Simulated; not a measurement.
For SnS (Pnma, No. 62), PBEsol (PAW) gives:

cohesive energy: 3.96 eV/atom
band gap: 0.56 eV

Problem. What does PBE0 (PAW) give for the same quantities?

Solution. 
- cohesive energy: 3.44 eV/atom (drops by 0.52 eV/atom)
- band gap: 1.95 eV (goes up by 1.39 eV)

For comparison: band gap 1.08 eV (measured, temperature not stated, not corrected to a static lattice, compiled measured gap; kind and temperature not stated; as tabulated in Kothakonda et al. (2022), arXiv:2208.02841).

Changes are worked out from the printed values.

Unless a cell is named, each level is at its own relaxed cell (PBEsol 23.40, PBE0 25.42 Å³/atom).

Levels without +SOC leave out spin–orbit coupling, which shifts energies and cells of such heavy elements.

Spin–orbit coupling is included only where a level's name says +SOC; with heavier elements it mostly lowers gaps and can invert bands. Density-functional gaps are differences of (generalised) Kohn–Sham levels.

Caveats: the relaxation could not lower the start's symmetry, so the cell can be a saddle point above a distorted one (PBEsol, PBE0). The program's density-functional and Hartree–Fock values are scalar-relativistic unless marked +SOC, with PAW data made under PBE.
